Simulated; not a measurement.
**Property card for Rh**

Rh:
```cif
data_Rh4
_chemical_formula_sum 'Rh4'
_space_group_name_H-M_alt 'Fm-3m'
_space_group_IT_number 225
_space_group_name_Hall '-F 4 2 3'
_cell_length_a 3.78017
_cell_length_b 3.78017
_cell_length_c 3.78017
_cell_angle_alpha 90.000
_cell_angle_beta 90.000
_cell_angle_gamma 90.000
loop_
_atom_site_label
_atom_site_type_symbol
_atom_site_symmetry_multiplicity
_atom_site_Wyckoff_symbol
_atom_site_fract_x
_atom_site_fract_y
_atom_site_fract_z
_atom_site_occupancy
Rh1 Rh 4 a 0.00000 0.00000 0.00000 1
```
(The calculation used a cell of 1 atom; values per cell refer to that cell.)

Space group Fm-3m (No. 225), fcc (Cu type); conventional cell a = b = c = 3.7802 Å, α = β = γ = 90.00°.

Method: PBEsol (plane waves, PAW). The cell and atoms are relaxed at this level. Other levels are named where they apply.

**Cell and energy**

```yaml
volume_per_atom: 13.50 Å³
density: 12.65 g/cm³
```

**Electronic structure**

```yaml
electronic_character: metallic (no gap)
Density of states at the Fermi level: 1.2 states/eV per atom (mean over ±0.08 eV)
```

**Mechanics**

```yaml
Bulk modulus (Birch–Murnaghan fit): 295 GPa
Pressure derivative B′: 5.1
Elastic constants (relaxed ions, GPa): C11 = 468, C12 = 209, C44 = 210
mechanical_stability: stable (all eigenvalues of C positive)
hill_bulk_and_shear_moduli: 295 and 173 GPa
Young's modulus: 434 GPa
Poisson's ratio: 0.25
debye_temperature_from_the_elastic_constants: 514 K
```

Measured values beside these (the calculation is for a static lattice, so differences also hold thermal and zero-point effects unless the basis says static lattice):

```tsv
quantity	measured	PBEsol	basis and source
a (Å)	3.794	3.780	static lattice; 0 K; static lattice: zero-point anharmonic expansion removed; as given in Daniel Mejia-Rodriguez, S. B. Trickey, Physical review. B. (2018), arXiv:1807.09216
B₀ (GPa)	271	295	static lattice; 0 K; corrected for temperature and zero-point phonon effects; as given in H. Levämäki, M. P. J. Punkkinen, K. Kokko et al., Physical Review B (2014), arXiv:1402.3671
C11 (GPa)	413	468	temperature not stated; as given in Michael J. Mehl, Dimitrios A. Papaconstantopoulos, Physical review. B, Condensed matter (1996), arXiv:mtrl-th/9602003
C12 (GPa)	194	209	temperature not stated; as given in Michael J. Mehl, Dimitrios A. Papaconstantopoulos, Physical review. B, Condensed matter (1996), arXiv:mtrl-th/9602003
C44 (GPa)	184	210	temperature not stated; as given in Michael J. Mehl, Dimitrios A. Papaconstantopoulos, Physical review. B, Condensed matter (1996), arXiv:mtrl-th/9602003
```

The PBEsol relaxation kept the symmetry of its start. No spin polarisation was allowed. As this level gives no gap, shear constants depend on the k-mesh and smearing (Fermi–Dirac, 0.1 eV here). On the denser mesh and wider smearing of the elastic run this cell carries a stress of 0.4 GPa. Spin–orbit coupling is left out wherever it is not named.

Potentials: the earlier of the program's two PAW sets. The files were generated under PBE; for other functionals the program regenerates the frozen cores, and for LDA and PBEsol the local potential too.
